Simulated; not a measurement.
# H2O (triplet): correlated methods under varied settings at distance H1–H2 along a hydrogen transfer = 0.965 Å

What do other methods and options give for H2O (triplet) at this geometry, and how long do they take?

Computed with an electronic-structure code, Gaussian basis. Level: the settings change from run to run.

4 further runs of the same task are left out: 1 for a mislabelled method, 3 that didn't finish.

## (1) What is computed

The geometry derives from fragments relaxed apart (PBE0/def2-TZVP) and kept rigid, so it is no stationary point. A hydrogen atom is moved between rigid fragments.

3 atoms, charge 0, spin multiplicity 3.

Atoms are counted from 1 here; the program's logs count them from 0.

No contacts short enough for the rule that draws bonds.

As a file:

```xyz
3
charge 0, multiplicity 3
H     0.0000    0.0000   -1.0713
H     0.0000    0.0000   -0.1063
O     0.0000    0.0000    1.1777
```

## (2) HF/STO-3G

The input, in.yaml:

```yaml
crystal:
  periodic: [false, false, false]
  atoms:
    - {symbol: H, position_ang: [0.000000, 0.000000, -1.071333]}
    - {symbol: H, position_ang: [0.000000, 0.000000, -0.106333]}
    - {symbol: O, position_ang: [0.000000, 0.000000, 1.177667]}
basis:
  gaussian: {orbitals: STO-3G}
magnetization: {spin_polarized: true, initial_magnetization: 2}
hamiltonian: {xc: hf}
output: {forces: true, orbitals: {seedname: orbitals}}
```

Started as:

```console
dft run in.yaml --threads 1 --pin off --events-out ev --progress --plain --max-ram 2393MiB
```

The program printed:

```text
Functional definition: HF
  name "HF"
  cite "Fock, Z. Phys. 61, 126 (1930) doi:10.1007/BF01340294"
  parent pbe
  exchange = exact_x
  correlation = 0
89 factors; integrals over basis functions are off by at most 4.7e-6 eV
mean field evaluation 1: about -2036.0846 eV, gradient 6.9e0 eV
mean field evaluation 2: about -2036.1124 eV, gradient 6.9e0 eV
mean field evaluation 4: about -2036.8201 eV, gradient 8.3e-1 eV
mean field evaluation 8: about -2036.8290 eV, gradient 3.8e-2 eV
mean field evaluation 16: about -2036.5350 eV, gradient 8.4e-1 eV
mean field evaluation 32: about -2036.4186 eV, gradient 2.4e-1 eV
mean field -2036.82905601 eV, -74.8520871960 hartree, gradient 6.2e-6 eV, S^2 2.053468; 2 other end points of the search recorded, 0 dependent functions left out
the calculation of the forces begins
reference -2036.82905601 eV, -74.8520871960 hartree; 6, 4 occupied and 1, 3 virtual orbitals, 89 factors
Total energy: -2036.82905601 eV, -74.8520871960 hartree
Atom 0 at     0.000000     0.000000    -1.071333 Å, force     0.000000    -0.000000     4.093815 eV/Å
Atom 1 at     0.000000     0.000000    -0.106333 Å, force    -0.000000    -0.000000    -6.026124 eV/Å
Atom 2 at     0.000000     0.000000     1.177667 Å, force     0.000000     0.000000     1.932310 eV/Å
Dipole moment:     0.000000     0.000000     0.022057 e Å
```

Run time: 0.06 s. Hardware: 1 thread of Arm Neoverse V2, shared host.

From the report: ⟨S²⟩ of the determinant 2.053 (pure triplet: 2.00).

## (3) CISDT/def2-SVP

The input, in.yaml:

```yaml
crystal:
  periodic: [false, false, false]
  atoms:
    - {symbol: H, position_ang: [0.000000, 0.000000, -1.071333]}
    - {symbol: H, position_ang: [0.000000, 0.000000, -0.106333]}
    - {symbol: O, position_ang: [0.000000, 0.000000, 1.177667]}
basis:
  gaussian: {orbitals: def2-SVP}
magnetization: {spin_polarized: false, initial_magnetization: 2}
correlation: {active_space: {ras: {orbitals: [3, 2, 18], electrons: 8, max_holes: 3, max_particles: 3}, fixed_orbitals: true}}
accuracy: high
```

Same command.

The program printed:

```text
Functional definition: HF
  name "HF"
  cite "Fock, Z. Phys. 61, 126 (1930) doi:10.1007/BF01340294"
  parent pbe
  exchange = exact_x
  correlation = 0
387 factors; integrals over basis functions are off by at most 3.4e-9 eV
mean field evaluation 1: about -2061.2538 eV, gradient 9.6e0 eV
mean field evaluation 2: about -2061.2540 eV, gradient 9.6e0 eV
mean field evaluation 4: about -2061.9053 eV, gradient 1.6e0 eV
mean field evaluation 8: about -2062.0830 eV, gradient 4.1e-1 eV
mean field evaluation 16: about -2062.0894 eV, gradient 1.3e-8 eV
mean field evaluation 32: about -2061.6133 eV, gradient 2.1e-8 eV
mean field evaluation 64: about -2061.6138 eV, gradient 1.2e-2 eV
mean field -2062.08941064 eV, -75.7803881068 hartree, gradient 1.3e-8 eV, S^2 2.000000; 9 other end points of the search recorded, 0 dependent functions left out
reference -2062.08941064 eV, -75.7803881068 hartree; 6, 4 occupied and 18, 20 virtual orbitals, 387 factors
state -2067.16740570 eV, -75.9670009831 hartree
Total energy: -2067.16740570 eV, -75.9670009831 hartree
```

Run time: 1.7 s. Hardware: 1 thread of Arm Neoverse V2, shared host.

From the report: 120,094 determinants.

## (4) NEVPT2(10,6)/STO-3G

The input, in.yaml:

```yaml
crystal:
  periodic: [false, false, false]
  atoms:
    - {symbol: H, position_ang: [0.000000, 0.000000, -1.071333]}
    - {symbol: H, position_ang: [0.000000, 0.000000, -0.106333]}
    - {symbol: O, position_ang: [0.000000, 0.000000, 1.177667]}
basis:
  gaussian: {orbitals: STO-3G}
magnetization: {spin_polarized: false, initial_magnetization: 2}
correlation: {method: sc_nevpt2, electrons: all, active_space: {window: {electrons: 10, orbitals: 6}, states: [{multiplicity: 3, weights: [1, 0.5, 1]}], root: 2}}
scf: {lower_state_search: full}
```

The command is unchanged.

The program printed, shortened:

```text
Functional definition: HF
  name "HF"
  cite "Fock, Z. Phys. 61, 126 (1930) doi:10.1007/BF01340294"
  parent pbe
[...]
91 factors; integrals over basis functions are off by at most 5.7e-8 eV
[...]
mean field -2036.53569873 eV, -74.8413065149 hartree, gradient 1.3e-6 eV, S^2 2.000000; 13 other end points of the search recorded, 0 dependent functions left out
reference -2036.53569873 eV, -74.8413065149 hartree; 6, 4 occupied and 1, 3 virtual orbitals, 91 factors
state -2036.53096467 eV, -74.8411325414 hartree
state -2036.53096467 eV, -74.8411325414 hartree
state -2036.36358658 eV, -74.8349815101 hartree
state -2036.53096467 eV, -74.8411325414 hartree; corrected -2036.99516532 eV, -74.8581916007 hartree
state -2036.53096467 eV, -74.8411325414 hartree; corrected -2036.99516532 eV, -74.8581916007 hartree
state -2036.36358658 eV, -74.8349815101 hartree; corrected -2036.74770098 eV, -74.8490974538 hartree
an earlier search ended where averaged states of different weights were degenerate, so these states were given the mean of their weights and the orbitals were optimised with it
Total energy: -2036.74770098 eV, -74.8490974538 hartree
```

Wall time 0.09 s (1 thread of Arm Neoverse V2, shared host).

From the report: 8 determinants; active occupations (of the averaged states) 2.00, 2.00, 2.00, 1.40, 1.30, 1.30.

## (5) CCSDT/def2-SVP

The input, in.yaml:

```yaml
crystal:
  periodic: [false, false, false]
  atoms:
    - {symbol: H, position_ang: [0.000000, 0.000000, -1.071333]}
    - {symbol: H, position_ang: [0.000000, 0.000000, -0.106333]}
    - {symbol: O, position_ang: [0.000000, 0.000000, 1.177667]}
basis:
  gaussian: {orbitals: def2-SVP}
magnetization: {spin_polarized: false, initial_magnetization: 2}
hamiltonian: {xc: {name: PBE}}
correlation: {method: ccsdt, electrons: outside_noble_gas}
scf: {omitted_lower_state_checks: [cluster_reference]}
output: {forces: true}
```

Launched as before.

The program printed, shortened:

```text
Functional definition: PBE
  name "PBE"
  cite "Perdew, Burke & Ernzerhof, Phys. Rev. Lett. 77, 3865 (1996) doi:10.1103/PhysRevLett.77.3865"
  parent pbe
[...]
354 factors; integrals over basis functions are off by at most 1.7e-7 eV
[...]
mean field -2070.02224302 eV, -76.0719143197 hartree, gradient 9.3e-6 eV, S^2 2.000000; 7 other end points of the search recorded, 0 dependent functions left out
1 core orbitals not correlated: weight in the atoms' cores, before any rotation towards them, 1.000 or more for the frozen orbitals, at most 0.000 for the correlated occupied ones
reference -2061.76312801 eV, -75.7683974413 hartree; 5, 3 occupied and 18, 20 virtual orbitals, 354 factors
second order -4.55049150 eV of doubles, -0.41468703 eV of singles
cycle   1  -5.22020903 eV  change   -2.4e-1 eV  update   4.6e-2
[...]
cycle  16  -5.48702221 eV  change   -4.9e-7 eV  update   2.2e-7
[...]
Total energy: -2067.25015022 eV, -75.9700417882 hartree
Atom 0 at     0.000000     0.000000    -1.071333 Å, force     0.000000    -0.000000     1.358071 eV/Å
Atom 1 at     0.000000     0.000000    -0.106333 Å, force     0.000000    -0.000000    -1.034558 eV/Å
Atom 2 at     0.000000     0.000000     1.177667 Å, force    -0.000000     0.000000    -0.323513 eV/Å
Dipole moment:    -0.000000     0.000000    -0.176178 e Å
Checks for a lower state left out: cluster_reference
```

Wall time 6.5 s (1 thread of Arm Neoverse V2, shared host).

From the report: correlation -5.4870 eV; T1 0.029; largest double amplitude 0.09. The orbitals are Kohn-Sham ones, so correlation energy and T1 don't compare with those on Hartree-Fock orbitals.

## (6) The runs in one table

```
                                             level         correlated  functions  energy (eV)    time
                                         HF/STO-3G                             7   -2036.8291  0.06 s
                                    CISDT/def2-SVP  outside noble gas         24   -2067.1674   1.7 s
NEVPT2(10,6)/STO-3G (excited root 2 of an average)                all          7   -2036.7477  0.09 s
                  CCSDT/def2-SVP (on PBE orbitals)  outside noble gas         24   -2067.2502   6.5 s
```

## (7) Outcome

```
quantity                                    value
    runs                                        4
quickest                        HF/STO-3G, 0.06 s
 slowest  CCSDT/def2-SVP (on PBE orbitals), 6.5 s
```

What this shows: Total energies in different bases, with other cores or another treatment of relativity can't be set against each other. CCSDT/def2-SVP (on PBE orbitals) took 109 times as long as HF/STO-3G; the jobs differ in more than the method.
